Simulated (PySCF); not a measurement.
For rock-salt MgS, MP2 in PySCF (GTH pseudopotentials, Gaussian basis) gives:

```
Quantity                    Value
-------------------  ------------
lattice parameter a       5.179 Å
bulk modulus             85.5 GPa
cohesive energy      4.37 eV/atom
```

**Question.** What does CCSD(T) (GTH pseudopotentials, Gaussian basis; PySCF) give for the same quantities?

**Answer.** 
- lattice constant a: 5.198 Å (increases by 0.4 %)
- bulk modulus: 82.3 GPa (falls by 3.7 %)
- cohesive energy: 4.12 eV/atom (decreases by 0.25 eV/atom)

For comparison: lattice constant a 5.188 Å (measured, corrected for zero-point motion; as tabulated in Goldzak et al. (2022), arXiv:2208.04865); bulk modulus 81 GPa (measured, corrected for zero-point motion; as tabulated in Goldzak et al. (2022), arXiv:2208.04865); cohesive energy 4.04 eV/atom (measured, corrected for zero-point motion; as tabulated in Goldzak et al. (2022), arXiv:2208.04865).

Changes are worked out from the printed values. Each calculated value is uncertain by at least 0.02 Å in the lattice constant and 3 % in the bulk modulus (k-mesh, basis and local thresholds), so the shifts in these two are about as small as the uncertainty. Both levels include an all-electron correction to the pseudopotentials, and CCSD(T) is run with local natural orbitals.

Unless a cell is named, each level is at its own relaxed cell (MP2 17.36, CCSD(T) 17.56 Å³/atom).
